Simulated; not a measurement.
**Property card for HfCo$_{2}$**

Level of theory: DFT PBE, scalar-relativistic, plane waves, PAW.

Settings: cutoff 420 eV, Γ-centred mesh 10×10×10 on the computed 6-atom cell, Gaussian smearing of 0.10 eV; collinear spin from starting moments -0.13 -0.13 0.81 0.81 0.81 0.81 μB.

The structure is relaxed at this level of theory with its symmetry kept. Whether it is the stable form of this composition wasn't checked.

Space group Fd-3m:1 (No. 227). a = 6.884 Å, b = 6.884 Å, c = 6.884 Å, α = 90.00°, β = 90.00°, γ = 90.00°
```json
{"atom": "Hf", "site": "8a", "symmetry": "-43m", "x": "0.5000", "y": "0.0000", "z": "0.5000"}
{"atom": "Co", "site": "16d", "symmetry": ".-3m", "x": "0.1250", "y": "0.6250", "z": "0.1250"}
```

```
Space group                                                       : Fd-3m (No. 227)
Volume per atom                                                   : 13.59 Å³
Formation energy from the elements' standard states (uncorrected) : -0.364 eV/atom
Kohn–Sham band gap                                                : none (metal)
Density of states at the Fermi level                              : 8.92 states/eV per cell
Löwdin character within 0.5 eV of the Fermi level                 : Co 3d 76 %, Hf 5d 15 %
Bulk modulus                                                      : 172 GPa
Its pressure derivative                                           : 4.7
Bader charges (e)                                                 : Hf (2 in the cell) 1.32, Co (4 in the cell) -0.66
Total moment                                                      : 2.45 μB per cell
Site moments (μB; atoms counted from 1 over the whole cell)       : Hf (atom 1) -0.12, Hf (atom 2) -0.12, Co (atom 3) 0.73, Co (atom 4) 0.73, Co (atom 5) 0.73, Co (atom 6) 0.73
```

Spin-orbit coupling is left out, which matters for the bands of heavy elements.

Only this magnetic start was tried.

Run times: 11 of the runs behind this (inputs of 2 to 6 atoms) took 16 s to 2.9 min of wall time each (median 46 s), on one thread of Intel Xeon 6975P-C (Granite Rapids), where recorded. Of these: PBE single point (7 runs), 42 s to 2.9 min each; PBE cell relaxation, 1.8 min. Launch command of the longest: `dft run input.yaml --threads 1 --pin off --max-ram 2560MiB --backend cpu --events-out ev --progress --plain --runs-dir out`. Each time covers all that its run computed. Some hosts were shared, so the times are rough. The program was a development build.
